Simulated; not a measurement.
# BSiH₅ (singlet): correlated methods under varied settings at distance B1–H4 along a hydrogen transfer = 1.194 Å

What do other methods and options give for BSiH₅ (singlet) at this geometry, and how long do they take?

Method: the settings change from run to run; program: unnamed code, Gaussian basis.

6 further runs of the same task are left out: 5 that didn't finish, 1 set aside as unsound or not needed.

**1. What is computed**

The geometry derives from fragments relaxed apart (PBE0/def2-TZVP) and kept rigid, so it is no stationary point. A hydrogen atom is moved between rigid fragments.

7 atoms, charge 0, spin multiplicity 1.

Atoms are counted from 1 here; the program's logs count them from 0.

Bond lengths: B1–H2 1.193 Å, B1–H3 1.193 Å, B1–H4 1.193 Å, Si5–H6 1.526 Å, Si5–H7 1.526 Å. Angles: H2–B1–H3 120.0°, H2–B1–H4 120.0°, H3–B1–H4 120.0°, H6–Si5–H7 91.2°.

**2. HF/6-31G**

Input file in.yaml:

```yaml
crystal:
  periodic: [false, false, false]
  atoms:
    - {symbol: B, position_ang: [-2.323911, 0.040114, 0.000000]}
    - {symbol: H, position_ang: [-2.920644, 1.073685, 0.000000]}
    - {symbol: H, position_ang: [-2.920644, -0.993457, 0.000000]}
    - {symbol: H, position_ang: [-1.130445, 0.040114, 0.000000]}
    - {symbol: Si, position_ang: [1.027089, 0.040114, 0.000000]}
    - {symbol: H, position_ang: [1.639270, -0.834170, 1.090012]}
    - {symbol: H, position_ang: [1.639270, -0.834170, -1.090012]}
basis:
  gaussian: {orbitals: 6-31G}
magnetization: {spin_polarized: false}
hamiltonian: {xc: hf}
scf: {lower_state_search: light}
output: {orbitals: {seedname: orbitals}}
```

Launch:

```console
> dft run in.yaml --threads 1 --pin off --events-out ev --progress --plain --max-ram 2393MiB
```

Output:

```text
Functional definition: HF
  name "HF"
  cite "Fock, Z. Phys. 61, 126 (1930) doi:10.1007/BF01340294"
  parent pbe
  exchange = exact_x
  correlation = 0
426 factors; integrals over basis functions are off by at most 2.6e-4 eV
mean field evaluation 1: about -8607.0779 eV, gradient 1.1e1 eV
mean field evaluation 2: about -8607.0731 eV, gradient 1.1e1 eV
mean field evaluation 4: about -8607.8177 eV, gradient 5.7e-1 eV
mean field evaluation 8: about -8607.8203 eV, gradient 1.5e-5 eV
mean field -8607.82026194 eV, -316.3315600361 hartree, gradient 2.7e-5 eV, S^2 0.000000; 0 other end points of the search recorded, 0 dependent functions left out
reference -8607.82026194 eV, -316.3315600361 hartree; 12, 12 occupied and 20, 20 virtual orbitals, 426 factors
Total energy: -8607.82026194 eV, -316.3315600361 hartree
```

It took 0.18 s on 1 thread of Arm Neoverse V1, shared host.

**3. CCSD on RHF/STO-3G**

Edit in.yaml of step 2 so:

```diff
@@ -11,6 +11,6 @@
 basis:
-  gaussian: {orbitals: 6-31G}
+  gaussian: {orbitals: STO-3G, point_charges: [{charge: 0.50, position_ang: [5.158, -0.324, 0.933]}]}
 magnetization: {spin_polarized: false}
-hamiltonian: {xc: hf}
-scf: {lower_state_search: light}
-output: {orbitals: {seedname: orbitals}}
+correlation: {method: ccsd, electrons: outside_noble_gas}
+scf: {omitted_lower_state_checks: [cluster_reference]}
+output: {forces: true}
```

The command is unchanged.

Output (excerpt; [...] marks lines left out):

```text
Functional definition: HF
  name "HF"
  cite "Fock, Z. Phys. 61, 126 (1930) doi:10.1007/BF01340294"
  parent pbe
[...]
221 factors; integrals over basis functions are off by at most 2.3e-5 eV
[...]
mean field -8509.57509838 eV, -312.7211168683 hartree, gradient 9.4e-7 eV, S^2 0.000000; 0 other end points of the search recorded, 0 dependent functions left out; unrestricted orbitals would lower it
6 core orbitals not correlated: weight in the atoms' cores, before any rotation towards them, 1.000 or more for the frozen orbitals, at most 0.000 for the correlated occupied ones
reference -8509.57509838 eV, -312.7211168683 hartree; 6, 6 occupied and 7, 7 virtual orbitals, 221 factors
second order -1.95439874 eV of doubles, -0.00000000 eV of singles
cycle   1  -2.57007959 eV  change   -6.2e-1 eV  update   6.8e-2
[...]
cycle  11  -2.93318129 eV  change    5.9e-6 eV  update   4.6e-6
[...]
Total energy: -8512.50827967 eV, -312.8289092924 hartree
Atom 0 at    -2.323911     0.040114     0.000000 Å, force    -0.606392    -0.136811    -0.007480 eV/Å
Atom 1 at    -2.920644     1.073685     0.000000 Å, force     0.201480    -0.247423     0.001810 eV/Å
Atom 2 at    -2.920644    -0.993457     0.000000 Å, force     0.148904     0.242345     0.001933 eV/Å
Atom 3 at    -1.130445     0.040114     0.000000 Å, force    -0.584889    -0.057141     0.003597 eV/Å
Atom 4 at     1.027089     0.040114     0.000000 Å, force     1.569535    -0.129458    -0.050942 eV/Å
Atom 5 at     1.639270    -0.834170     1.090012 Å, force    -0.330872     0.175707    -0.510592 eV/Å
Atom 6 at     1.639270    -0.834170    -1.090012 Å, force    -0.400781     0.184033     0.548825 eV/Å
Dipole moment:    -0.142559     0.027449    -0.014041 e Å
Checks for a lower state left out: cluster_reference
```

Wall time 0.24 s (1 thread of Arm Neoverse V1, shared host).

From the report: correlation -2.9332 eV; T1 0.007; largest double amplitude 0.12.

**4. CCSDT(Q) on RHF/6-31G**

Edit in.yaml of step 3 so:

```diff
@@ -11,6 +11,6 @@
 basis:
-  gaussian: {orbitals: STO-3G, point_charges: [{charge: 0.50, position_ang: [5.158, -0.324, 0.933]}]}
+  gaussian: {orbitals: 6-31G}
 magnetization: {spin_polarized: false}
-correlation: {method: ccsd, electrons: outside_noble_gas}
-scf: {omitted_lower_state_checks: [cluster_reference]}
-output: {forces: true}
+correlation: {method: ccsdt_q, electrons: outside_noble_gas}
+accuracy: high
+scf: {lower_state_search: off}
```

Same command.

Output (excerpt; [...] marks lines left out):

```text
Functional definition: HF
  name "HF"
  cite "Fock, Z. Phys. 61, 126 (1930) doi:10.1007/BF01340294"
  parent pbe
[...]
765 factors; integrals over basis functions are off by at most 3.5e-9 eV
[...]
mean field -8607.82031481 eV, -316.3315619789 hartree, gradient 1.2e-8 eV, S^2 0.000000; 0 other end points of the search recorded, 0 dependent functions left out
6 core orbitals not correlated: weight in the atoms' cores, before any rotation towards them, 1.000 or more for the frozen orbitals, at most 0.000 for the correlated occupied ones
reference -8607.82031481 eV, -316.3315619789 hartree; 6, 6 occupied and 20, 20 virtual orbitals, 765 factors
second order -2.80411184 eV of doubles, -0.00000000 eV of singles
cycle   1  -3.46841643 eV  change   -6.6e-1 eV  update   7.1e-2
[...]
cycle  27  -3.85148802 eV  change   5.0e-11 eV  update   1.4e-9
perturbative correction -0.00227029 eV, -0.0000834316 hartree
Total energy: -8611.67407311 eV, -316.4731849845 hartree
Checks for a lower state left out: stability, starts, cluster_reference, orbital_swaps, neighbouring_geometries, increment
```

It took 3.2 s on 1 thread of Arm Neoverse V1, shared host.

From the report: correlation -3.8538 eV; T1 0.010; largest double amplitude 0.10.

**5. CCSD(T) on RHF/def2-SVP**

Edit in.yaml of step 4 so:

```diff
@@ -11,6 +11,6 @@
 basis:
-  gaussian: {orbitals: 6-31G}
+  gaussian: {orbitals: def2-SVP}
 magnetization: {spin_polarized: false}
-correlation: {method: ccsdt_q, electrons: outside_noble_gas}
-accuracy: high
+correlation: {method: ccsd_t, electrons: outside_noble_gas}
 scf: {lower_state_search: off}
+output: {forces: true}
```

The command is unchanged.

Output (excerpt; [...] marks lines left out):

```text
Functional definition: HF
  name "HF"
  cite "Fock, Z. Phys. 61, 126 (1930) doi:10.1007/BF01340294"
  parent pbe
[...]
572 factors; integrals over basis functions are off by at most 1.4e-3 eV
[...]
mean field -8606.39702175 eV, -316.2792569239 hartree, gradient 2.4e-6 eV, S^2 0.000000; 0 other end points of the search recorded, 0 dependent functions left out; unrestricted orbitals would lower it
6 core orbitals not correlated: weight in the atoms' cores, before any rotation towards them, 1.000 or more for the frozen orbitals, at most 0.000 for the correlated occupied ones
reference -8606.39702175 eV, -316.2792569239 hartree; 6, 6 occupied and 45, 45 virtual orbitals, 572 factors
second order -5.03653081 eV of doubles, -0.00000000 eV of singles
cycle   1  -6.00878074 eV  change   -9.7e-1 eV  update   7.4e-2
[...]
cycle  13  -6.38364890 eV  change   -3.7e-6 eV  update   2.4e-6
perturbative correction -0.12385509 eV, -0.0045515907 hartree
[...]
Total energy: -8612.90452574 eV, -316.5184032845 hartree
Atom 0 at    -2.323911     0.040114     0.000000 Å, force    -0.597800    -0.239626     0.000000 eV/Å
Atom 1 at    -2.920644     1.073685     0.000000 Å, force    -0.000840     0.264942    -0.000000 eV/Å
Atom 2 at    -2.920644    -0.993457     0.000000 Å, force    -0.126260    -0.247627     0.000000 eV/Å
Atom 3 at    -1.130445     0.040114     0.000000 Å, force     0.026163    -0.073439    -0.000000 eV/Å
Atom 4 at     1.027089     0.040114     0.000000 Å, force     1.287478     0.702038    -0.000000 eV/Å
Atom 5 at     1.639270    -0.834170     1.090012 Å, force    -0.294370    -0.203144     0.071176 eV/Å
Atom 6 at     1.639270    -0.834170    -1.090012 Å, force    -0.294370    -0.203144    -0.071176 eV/Å
Dipole moment:    -0.213721    -0.039331    -0.000000 e Å
Checks for a lower state left out: starts, cluster_reference, orbital_swaps, neighbouring_geometries, increment
```

It took 2.4 s on 1 thread of Arm Neoverse V1, shared host.

From the report: correlation -6.5075 eV; T1 0.012; largest double amplitude 0.09.

**6. All runs side by side**

```csv
level,correlated,functions,energy (eV),time
HF/6-31G,,32,-8607.8203,0.18 s
CCSD on RHF/STO-3G (beside a point charge),outside noble gas,19,-8512.5083,0.24 s
CCSDT(Q) on RHF/6-31G,outside noble gas,32,-8611.6741,3.2 s
CCSD(T) on RHF/def2-SVP,outside noble gas,57,-8612.9045,2.4 s
```

**7. Outcome**

```
quantity                         value
    runs                             4
quickest              HF/6-31G, 0.18 s
 slowest  CCSDT(Q) on RHF/6-31G, 3.2 s
```

What this shows: Total energies in different bases, with other cores or another treatment of relativity can't be set against each other. CCSDT(Q) on RHF/6-31G took 18 times as long as HF/6-31G; the jobs differ in more than the method.
